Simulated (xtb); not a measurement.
xtb input (GFN2-xTB):

```bash
xtb mol.xyz --gfn 2 --sp --chrg 0 --uhf 1
```
mol.xyz:
```
11

C     -0.00006527     1.39141257    -0.00447394
C      1.22077397     0.76913671    -0.00304165
C      1.20886106    -0.62966963     0.00146165
C      0.00006185    -1.31836914     0.00423908
C     -1.20880197    -0.62977943     0.00258798
C     -1.22084613     0.76902582    -0.00190415
H      2.15354861     1.31848741    -0.00524246
H      2.14579117    -1.17328202     0.00277323
H      0.00011262    -2.40056166     0.00771875
H     -2.14568108    -1.17347691     0.00477252
H     -2.15367231     1.31829180    -0.00323583
```

Output:

```
-----------------------------------------------------------
     |                   =====================                   |
     |                           x T B                           |
     |                   =====================                   |
     |                         S. Grimme                         |
     |          Mulliken Center for Theoretical Chemistry        |
     |                    University of Bonn                     |
      -----------------------------------------------------------

   xtb is free software: you can redistribute it and/or modify it under
   the terms of the GNU Lesser General Public License as published by
   the Free Software Foundation, either version 3 of the License, or
   (at your option) any later version.

   xtb is distributed in the hope that it will be useful,
   but WITHOUT ANY WARRANTY; without even the implied warranty of
   MERCHANTABILITY or FITNESS FOR A PARTICULAR PURPOSE.  See the
   GNU Lesser General Public License for more details.

   Cite this work as:
   * C. Bannwarth, E. Caldeweyher, S. Ehlert, A. Hansen, P. Pracht,
     J. Seibert, S. Spicher, S. Grimme, WIREs Comput. Mol. Sci., 2020, 11,
     e01493. DOI: 10.1002/wcms.1493

   for GFN2-xTB:
   * C. Bannwarth, S. Ehlert and S. Grimme., J. Chem. Theory Comput., 2019,
     15, 1652-1671. DOI: 10.1021/acs.jctc.8b01176
   for GFN1-xTB:
   * S. Grimme, C. Bannwarth, P. Shushkov, J. Chem. Theory Comput., 2017,
     13, 1989-2009. DOI: 10.1021/acs.jctc.7b00118
   for GFN0-xTB:
   * P. Pracht, E. Caldeweyher, S. Ehlert, S. Grimme, ChemRxiv, 2019, preprint.
     DOI: 10.26434/chemrxiv.8326202.v1
   for GFN-FF:
   * S. Spicher and S. Grimme, Angew. Chem. Int. Ed., 2020, 59, 15665-15673.
     DOI: 10.1002/anie.202004239

   for ALPB and GBSA implicit solvation:
   * S. Ehlert, M. Stahn, S. Spicher, S. Grimme, J. Chem. Theory Comput.,
     2021, 17, 4250-4261. DOI: 10.1021/acs.jctc.1c00471

   for ddCOSMO and CPCM-X implicit solvation:
   * M. Stahn, S. Ehlert, S. Grimme, J. Phys. Chem. A,
     2023, XX, XXXX-XXXX. DOI: 10.1021/acs.jpca.3c04382

   for DFT-D4:
   * E. Caldeweyher, C. Bannwarth and S. Grimme, J. Chem. Phys., 2017,
     147, 034112. DOI: 10.1063/1.4993215
   * E. Caldeweyher, S. Ehlert, A. Hansen, H. Neugebauer, S. Spicher,
     C. Bannwarth and S. Grimme, J. Chem. Phys., 2019, 150, 154122.
     DOI: 10.1063/1.5090222
   * E. Caldeweyher, J.-M. Mewes, S. Ehlert and S. Grimme, Phys. Chem. Chem. Phys.
     2020, 22, 8499-8512. DOI: 10.1039/D0CP00502A

   for sTDA-xTB:
   * S. Grimme and C. Bannwarth, J. Chem. Phys., 2016, 145, 054103.
     DOI: 10.1063/1.4959605

   in the mass-spec context:
   * V. Asgeirsson, C. Bauer and S. Grimme, Chem. Sci., 2017, 8, 4879.
[...]
         :: -> anisotropic XC          0.012143049116 Eh    ::
         :: -> dispersion             -0.007360154182 Eh    ::
         :: repulsion energy           0.295039883516 Eh    ::
         :: add. restraining           0.000000000000 Eh    ::
         :: total charge               0.000000000000 e     ::
         :::::::::::::::::::::::::::::::::::::::::::::::::::::

           -------------------------------------------------
          |                Property Printout                |
           -------------------------------------------------

    * Orbital Energies and Occupations

         #    Occupation            Energy/Eh            Energy/eV
      -------------------------------------------------------------
         1        2.0000           -0.6431970             -17.5023
       ...           ...                  ...                  ...
         3        2.0000           -0.6093446             -16.5811
         4        2.0000           -0.5706095             -15.5271
         5        2.0000           -0.5644927             -15.3606
         6        2.0000           -0.5273661             -14.3504
         7        2.0000           -0.4931462             -13.4192
         8        2.0000           -0.4901462             -13.3376
         9        2.0000           -0.4812026             -13.0942
        10        2.0000           -0.4754796             -12.9385
        11        2.0000           -0.4546738             -12.3723
        12        2.0000           -0.4275146             -11.6333
        13        2.0000           -0.4051669             -11.0252
        14        2.0000           -0.4014527             -10.9241
        15        1.0000           -0.3202126              -8.7134 (HOMO)
        16                         -0.2294326              -6.2432 (LUMO)
        17                         -0.2172312              -5.9112
        18                         -0.0923374              -2.5126
        19                          0.1158916               3.1536
        20                          0.1369272               3.7260
        21                          0.1700551               4.6274
        22                          0.1780933               4.8462
        23                          0.1941221               5.2823
        24                          0.3687918              10.0353
        25                          0.3951144              10.7516
        26                          0.4072550              11.0820
       ...                                ...                  ...
        29                          0.6391038              17.3909
      -------------------------------------------------------------
                  HL-Gap            0.0907800 Eh            2.4702 eV
             Fermi-level           -0.3178276 Eh           -8.6485 eV

     #   Z          covCN         q      C6AA      α(0)
     1   6 C        2.020    -0.065    32.769     9.245
     2   6 C        2.908    -0.019    28.481     8.751
     3   6 C        2.928    -0.026    28.658     8.779
     4   6 C        2.912    -0.036    28.888     8.813
     5   6 C        2.928    -0.026    28.658     8.779
     6   6 C        2.908    -0.019    28.481     8.751
     7   1 H        0.925     0.043     2.415     2.430
     8   1 H        0.925     0.035     2.512     2.479
     9   1 H        0.925     0.035     2.515     2.480
    10   1 H        0.925     0.035     2.512     2.479
    11   1 H        0.925     0.043     2.415     2.430

 Mol. C6AA /au·bohr⁶  :       1626.928417
 Mol. C8AA /au·bohr⁸  :      40795.975791
 Mol. α(0) /au        :         65.416552

Wiberg/Mayer (AO) data.
largest (>0.10) Wiberg bond orders for each atom

 ---------------------------------------------------------------------------
     #   Z sym  total        # sym  WBO       # sym  WBO       # sym  WBO
 ---------------------------------------------------------------------------
     1   6 C    3.276 --     2 C    1.495     6 C    1.495     4 C    0.110
     2   6 C    3.988 --     1 C    1.495     3 C    1.387     7 H    0.960
                             5 C    0.119
     3   6 C    3.986 --     4 C    1.446     2 C    1.387     8 H    0.964
                             6 C    0.119
     4   6 C    3.992 --     3 C    1.446     5 C    1.446     9 H    0.965
                             1 C    0.110
     5   6 C    3.986 --     4 C    1.446     6 C    1.387    10 H    0.964
                             2 C    0.119
     6   6 C    3.988 --     1 C    1.495     5 C    1.387    11 H    0.960
                             3 C    0.119
     7   1 H    0.998 --     2 C    0.960
     8   1 H    0.999 --     3 C    0.964
     9   1 H    0.999 --     4 C    0.965
    10   1 H    0.999 --     5 C    0.964
    11   1 H    0.998 --     6 C    0.960
 ---------------------------------------------------------------------------

Topologies differ in total number of bonds
Writing topology from bond orders to xtbtopo.mol

molecular dipole:
                 x           y           z       tot (Debye)
 q only:        0.000      -0.177       0.001
   full:        0.000      -0.358       0.001       0.910
molecular quadrupole (traceless):
                xx          xy          yy          xz          yz          zz
 q only:        1.707       0.000      -0.273      -0.001      -0.004      -1.434
  q+dip:        5.087       0.000       0.055      -0.005      -0.017      -5.142
   full:        3.223       0.000      -0.740      -0.003      -0.006      -2.484

           -------------------------------------------------
          | TOTAL ENERGY              -15.270836097531 Eh   |
          | GRADIENT NORM               0.015041279286 Eh/α |
          | HOMO-LUMO GAP               2.470249263291 eV   |
Note: The following floating-point exceptions are signalling: IEEE_UNDERFLOW_FLAG IEEE_DENORMAL
normal termination of xtb
           -------------------------------------------------

------------------------------------------------------------------------
------------------------------------------------------------------------
 total:
 SCF:
```
